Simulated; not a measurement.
Pt (fcc (Cu type), Fm-3m) is relaxed with DFT-LDA with PAW potentials. What lattice parameters of the conventional cell result?

a = 3.894 Å.

Measured, for comparison: a (Å) 3.913 [static lattice; 0 K; as given in Daniel Mejia-Rodriguez, S. B. Trickey, Physical review. B. (2018), arXiv:1807.09216] against 3.894. The calculation is for a static lattice.

Symmetry was held in the LDA relaxation. The run is not spin-polarised. Scalar-relativistic: spin–orbit coupling is off unless named, which matters more the heavier the elements.

Potentials: the later of the program's two PAW sets.
